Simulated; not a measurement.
# PH3+ (doublet): correlated methods under varied settings at a displaced geometry (v1)

What do other methods and options give for PH3+ (doublet) at this geometry, and how long do they take?

Computed with an electronic-structure code, Gaussian basis. Level: the settings change from run to run.

15 further runs of the same task are left out: 7 that didn't finish, 8 set aside as unsound or not needed.

### Step 1. What is computed

The geometry is a PBE0/def2-TZVP stationary point (not a proven minimum) with its atoms shifted at random (size 0.040 Å).

4 atoms, charge 1, spin multiplicity 2.

Atoms are counted from 1 here; the program's logs count them from 0.

Bond lengths: P1–H2 1.401 Å, P1–H3 1.406 Å, P1–H4 1.442 Å. Angles: H2–P1–H3 112.7°, H2–P1–H4 114.9°, H3–P1–H4 115.7°.

### Step 2. HF/6-31G

The input, in.yaml:

```yaml
crystal:
  periodic: [false, false, false]
  atoms:
    - {symbol: P, position_ang: [0.000357, -0.000263, -0.030306]}
    - {symbol: H, position_ang: [1.353496, -0.001855, 0.332157]}
    - {symbol: H, position_ang: [-0.643001, 1.209734, 0.283047]}
    - {symbol: H, position_ang: [-0.721453, -1.199782, 0.316094]}
basis:
  gaussian: {orbitals: 6-31G}
total_charge: 1
magnetization: {spin_polarized: true, initial_magnetization: 1}
hamiltonian: {xc: hf}
scf: {lower_state_search: off}
output: {orbitals: {seedname: orbitals}}
```

Command:

```bash
dft run in.yaml --threads 1 --pin off --events-out ev --progress --plain --max-ram 2393MiB
```

Output:

```text
Functional definition: HF
  name "HF"
  cite "Fock, Z. Phys. 61, 126 (1930) doi:10.1007/BF01340294"
  parent pbe
  exchange = exact_x
  correlation = 0
these checks for a lower state are left out or cut short: stability, starts, cluster_reference, orbital_swaps, neighbouring_geometries, increment
236 factors; integrals over basis functions are off by at most 2.5e-4 eV
mean field evaluation 1: about -9308.1664 eV, gradient 5.9e0 eV
mean field evaluation 2: about -9308.1678 eV, gradient 5.9e0 eV
mean field evaluation 4: about -9308.4876 eV, gradient 5.6e-1 eV
mean field evaluation 8: about -9308.4960 eV, gradient 4.8e-3 eV
mean field -9308.49595871 eV, -342.0809169574 hartree, gradient 8.2e-7 eV, S^2 0.758745; 0 other end points of the search recorded, 0 dependent functions left out
reference -9308.49595871 eV, -342.0809169574 hartree; 9, 8 occupied and 10, 11 virtual orbitals, 236 factors
Total energy: -9308.49595871 eV, -342.0809169574 hartree
Checks for a lower state left out: stability, starts, cluster_reference, orbital_swaps, neighbouring_geometries, increment
```

Wall time 0.15 s (1 thread of Arm Neoverse N1, shared host).

From the report: ⟨S²⟩ of the determinant 0.759 (pure doublet: 0.75).

### Step 3. BCCD on UHF/def2-SVPD

in.yaml, as its differences from that of step 2:

```diff
@@ -8,7 +8,6 @@
 basis:
-  gaussian: {orbitals: 6-31G}
+  gaussian: {orbitals: def2-SVPD}
 total_charge: 1
 magnetization: {spin_polarized: true, initial_magnetization: 1}
-hamiltonian: {xc: hf}
-scf: {lower_state_search: off}
-output: {orbitals: {seedname: orbitals}}
+correlation: {method: bccd, electrons: outside_noble_gas}
+scf: {lower_state_search: full}
```

Same command.

Output, cut to the lines that bear on the results:

```text
Functional definition: HF
  name "HF"
  cite "Fock, Z. Phys. 61, 126 (1930) doi:10.1007/BF01340294"
  parent pbe
[...]
457 factors; integrals over basis functions are off by at most 1.2e-3 eV
[...]
mean field -9307.67782014 eV, -342.0508509195 hartree, gradient 1.6e-6 eV, S^2 0.758062; 3 other end points of the search recorded, 0 dependent functions left out
5 core orbitals not correlated: weight in the atoms' cores, before any rotation towards them, 1.000 or more for the frozen orbitals, at most 0.000 for the correlated occupied ones
reference -9307.67782014 eV, -342.0508509195 hartree; 4, 3 occupied and 39, 40 virtual orbitals, 457 factors
second order -2.93948701 eV of doubles, -0.00000000 eV of singles
cycle   1  -3.47958738 eV  change   -5.4e-1 eV  update   5.1e-2
[...]
cycle   9  -3.67037600 eV  change    8.3e-6 eV  update   8.5e-6
Total energy: -9311.34819614 eV, -342.1857347498 hartree
```

Run time: 1.6 s. Hardware: 1 thread of Arm Neoverse N1, shared host.

From the report: ⟨S²⟩ of the determinant 0.758 (pure doublet: 0.75); correlation -3.6704 eV; largest double amplitude 0.03.

### Step 4. NEVPT2(7,6)/6-31G

The input, in.yaml:

```yaml
crystal:
  periodic: [false, false, false]
  atoms:
    - {symbol: P, position_ang: [0.000357, -0.000263, -0.030306]}
    - {symbol: H, position_ang: [1.353496, -0.001855, 0.332157]}
    - {symbol: H, position_ang: [-0.643001, 1.209734, 0.283047]}
    - {symbol: H, position_ang: [-0.721453, -1.199782, 0.316094]}
basis:
  gaussian: {orbitals: 6-31G}
total_charge: 1
magnetization: {spin_polarized: false, initial_magnetization: 1}
correlation: {method: sc_nevpt2, electrons: outside_noble_gas, active_space: {window: {electrons: 7, orbitals: 6}, states: [{multiplicity: 2, weights: [0.5, 0.5, 1]}]}}
accuracy: high
scf: {lower_state_search: full}
output: {forces: true}
```

Same command.

Output, cut to the lines that bear on the results:

```text
Functional definition: HF
  name "HF"
  cite "Fock, Z. Phys. 61, 126 (1930) doi:10.1007/BF01340294"
  parent pbe
[...]
408 factors; integrals over basis functions are off by at most 3.7e-9 eV
[...]
mean field -9308.45281453 eV, -342.0793314379 hartree, gradient 2.6e-8 eV, S^2 0.750000; 3 other end points of the search recorded, 0 dependent functions left out
reference -9308.45281453 eV, -342.0793314379 hartree; 9, 8 occupied and 10, 11 virtual orbitals, 408 factors
state -9309.36099850 eV, -342.1127065832 hartree
state -9303.11250073 eV, -341.8830785258 hartree
state -9303.08145898 eV, -341.8819377626 hartree
state -9309.36099850 eV, -342.1127065832 hartree; corrected -9310.12039205 eV, -342.1406137814 hartree
state -9303.11250073 eV, -341.8830785258 hartree; corrected -9303.91505078 eV, -341.9125716962 hartree
[...]
state -9303.11130172 eV, -341.8830344630 hartree; corrected -9303.92004575 eV, -341.9127552578 hartree
state -9303.07972451 eV, -341.8818740220 hartree; corrected -9303.88488794 eV, -341.9114632323 hartree
state -9309.36099850 eV, -342.1127065832 hartree; corrected -9310.12039205 eV, -342.1406137814 hartree
state -9303.11250073 eV, -341.8830785258 hartree; corrected -9303.91505078 eV, -341.9125716962 hartree
state -9303.08145898 eV, -341.8819377626 hartree; corrected -9303.88731255 eV, -341.9115523348 hartree
[...]
Total energy: -9305.45251698 eV, -341.9690725368 hartree
Atom 0 at     0.000357    -0.000263    -0.030306 Å, force    -0.371263    -2.253347    -3.663713 eV/Å
Atom 1 at     1.353496    -0.001855     0.332157 Å, force     1.543725     0.436495     1.305692 eV/Å
Atom 2 at    -0.643001     1.209734     0.283047 Å, force    -0.816731     1.998557     1.474194 eV/Å
Atom 3 at    -0.721453    -1.199782     0.316094 Å, force    -0.355731    -0.181704     0.883827 eV/Å
Dipole moment:     0.009806     0.065386     0.349207 e Å
```

Run time: 4.3 s. Hardware: 1 thread of Arm Neoverse N1, shared host.

From the report: 300 determinants; active occupations (of the averaged states) 1.99, 1.74, 1.72, 1.49, 0.04, 0.03.

### Step 5. CCSDT(Q)/B on ROHF/cc-pVDZ

The input, in.yaml:

```yaml
crystal:
  periodic: [false, false, false]
  atoms:
    - {symbol: P, position_ang: [0.000357, -0.000263, -0.030306]}
    - {symbol: H, position_ang: [1.353496, -0.001855, 0.332157]}
    - {symbol: H, position_ang: [-0.643001, 1.209734, 0.283047]}
    - {symbol: H, position_ang: [-0.721453, -1.199782, 0.316094]}
basis:
  gaussian: {orbitals: cc-pVDZ}
total_charge: 1
magnetization: {spin_polarized: false, initial_magnetization: 1}
correlation: {method: ccsdt_q_b, electrons: outside_noble_gas}
```

The command is unchanged.

Output, cut to the lines that bear on the results:

```text
Functional definition: HF
  name "HF"
  cite "Fock, Z. Phys. 61, 126 (1930) doi:10.1007/BF01340294"
  parent pbe
[...]
600 factors; integrals over basis functions are off by at most 1.6e-7 eV
[...]
mean field -9310.41235608 eV, -342.1513432619 hartree, gradient 1.4e-6 eV, S^2 0.750000; 0 other end points of the search recorded, 0 dependent functions left out
5 core orbitals not correlated: weight in the atoms' cores, before any rotation towards them, 1.000 or more for the frozen orbitals, at most 0.000 for the correlated occupied ones
reference -9310.41235608 eV, -342.1513432619 hartree; 4, 3 occupied and 24, 25 virtual orbitals, 600 factors
second order -2.86731747 eV of doubles, -0.04403291 eV of singles
cycle   1  -3.44532009 eV  change   -5.3e-1 eV  update   5.5e-2
[...]
cycle  13  -3.73268669 eV  change    6.1e-7 eV  update   3.0e-7
perturbative correction -0.00197215 eV, -0.0000724751 hartree
Total energy: -9314.14701492 eV, -342.2885894427 hartree
```

Run time: 6 s. Hardware: 1 thread of Arm Neoverse N1, shared host.

From the report: correlation -3.7347 eV; T1 0.017; largest double amplitude 0.04.

### Step 6. The runs in one table

Where basis and cores are those of an earlier FCI/6-31G run (-9310.4896 eV), and the state is the same kind, the miss against it is given.

```tsv
level	correlated	functions	energy (eV)	from FCI (meV)	time
HF/6-31G		19	-9308.4960	1993.7	0.15 s
BCCD on UHF/def2-SVPD	outside noble gas	48	-9311.3482		1.6 s
NEVPT2(7,6)/6-31G (mean of several states)	outside noble gas	19	-9305.4525		4.3 s
CCSDT(Q)/B on ROHF/cc-pVDZ	outside noble gas	33	-9314.1470		6 s
```

### Step 7. Results

| quantity | value |
| --- | --- |
| runs | 4 |
| quickest | HF/6-31G, 0.15 s |
| slowest | CCSDT(Q)/B on ROHF/cc-pVDZ, 6 s |

What this shows: Total energies in different bases, with other cores or another treatment of relativity can't be set against each other. CCSDT(Q)/B on ROHF/cc-pVDZ took 40 times as long as HF/6-31G; the jobs differ in more than the method. Hartree-Fock, CASSCF and CASCI lack dynamic correlation by design.
